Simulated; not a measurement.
**MgS: computed property card**

MgS:
```cif
data_Mg4S4
_chemical_formula_sum 'Mg4 S4'
_space_group_name_H-M_alt 'Fm-3m'
_space_group_IT_number 225
_space_group_name_Hall '-F 4 2 3'
_cell_length_a 5.20517
_cell_length_b 5.20517
_cell_length_c 5.20517
_cell_angle_alpha 90.000
_cell_angle_beta 90.000
_cell_angle_gamma 90.000
loop_
_atom_site_label
_atom_site_type_symbol
_atom_site_symmetry_multiplicity
_atom_site_Wyckoff_symbol
_atom_site_fract_x
_atom_site_fract_y
_atom_site_fract_z
_atom_site_occupancy
Mg1 Mg 4 a 0.00000 0.00000 0.00000 1
S1 S 4 b 0.50000 0.50000 0.50000 1
```
(The calculation used a cell of 2 atoms; values per cell refer to that cell.)

Space group Fm-3m (No. 225), rock salt; conventional cell a = 5.2052 Å, b = 5.2052 Å, c = 5.2052 Å, α = 90.00°, β = 90.00°, γ = 90.00°.

Method: r²SCAN (plane waves, PAW). Structure relaxed to zero pressure with the same functional. Other levels are named where they apply.

Cell and energy:

```yaml
volume_per_atom: 17.63 Å³
density: 2.65 g/cm³
Formation energy from the elements (no fitted shifts): -1.67 eV/atom
```

Electronic structure:

```yaml
band_gap: 3.47 eV (indirect)
valence_band_maximum: at Γ
conduction_band_minimum: at X (3 equivalent valleys)
smallest_direct_gap_on_the_standard_path: 4.64 eV
electron_effective_mass: 0.30, 0.30, 0.52 mₑ (principal values)
Hole effective mass, band 1 of 3 at the edge: 0.94 along [100], 8.0 along [110], 2.3 along [111] (mₑ)
Hole effective mass, band 2 of 3 at the edge: 0.94 along [100], 0.93 along [110], 2.3 along [111] (mₑ)
Hole effective mass, band 3 of 3 at the edge: 0.28 along [100], 0.22 along [110], 0.21 along [111] (mₑ)
HSE06 gap on the r²SCAN cell: 3.80 eV
```

Mechanics:

```yaml
Bulk modulus (Birch–Murnaghan fit): 798 kbar
Pressure derivative B′: 4.0
Elastic constants (relaxed ions, GPa): C11 = 152, C12 = 43.9, C44 = 60.1
mechanical_stability: stable (all eigenvalues of C positive)
hill_bulk_and_shear_moduli: 79.8 and 57.5 GPa
Young's modulus: 139 GPa
Poisson's ratio: 0.21
debye_temperature_from_the_elastic_constants: 588 K
```

Dielectric response:

```yaml
Electronic dielectric constant ε∞ (DFPT): 4.89
Static dielectric constant ε0 (ions relaxed, cell fixed): 14.4
Born charges (a third of the trace): Mg +2.30, S -2.30 e
```

Phonons:

```yaml
Highest zone-centre frequency (without LO–TO term): 237 cm^-1
zone_centre_stability: no imaginary mode at Γ
dynamical_stability_on_the_path: stable (no imaginary branch)
zero_point_energy: 42.4 meV/atom
Vibrational entropy at 300 K: 25.1 J/(K·mol of atoms)
```

Charges:

```yaml
bader_charges: Mg +1.71, S -1.71 e
```

Measured values beside these (the calculation is for a static lattice, so differences also hold thermal and zero-point effects unless the basis says static lattice):

| quantity | measured | r²SCAN | basis and source |
|---|---|---|---|
| a (Å) | 5.188 | 5.205 | static lattice; 0 K; corrected for zero-point motion; as given in Tamar Goldzak, Xiao Wang, Hong-Zhou Ye et al., The Journal of Chemical Physics (2022), arXiv:2208.04865 |
| B₀ (GPa) | 81.0 | 79.8 | static lattice; 0 K; corrected for zero-point motion; as given in Tamar Goldzak, Xiao Wang, Hong-Zhou Ye et al., The Journal of Chemical Physics (2022), arXiv:2208.04865 |
| ω_TO (cm⁻¹) | 240 | 237 | temperature not stated; as given in Artem Chmeruk, Maribel Núñez-Valdez, Applied Physics A (2023), arXiv:2212.11645 |
| ΔH_f (eV/atom) | -1.79 | -1.67 | room temperature; 298 K; as given in Yubo Zhang, Daniil A. Kitchaev, Julia Yang et al., npj Computational Materials (2018), doi:10.1038/s41524-018-0065-z |

Symmetry was held in the r²SCAN relaxation. The references are the lowest solids computed at this level, not always the standard phases.

Potentials: the earlier of the program's two PAW sets. The files were generated under PBE; for other functionals the program regenerates the frozen cores, and for LDA and PBEsol the local potential too.
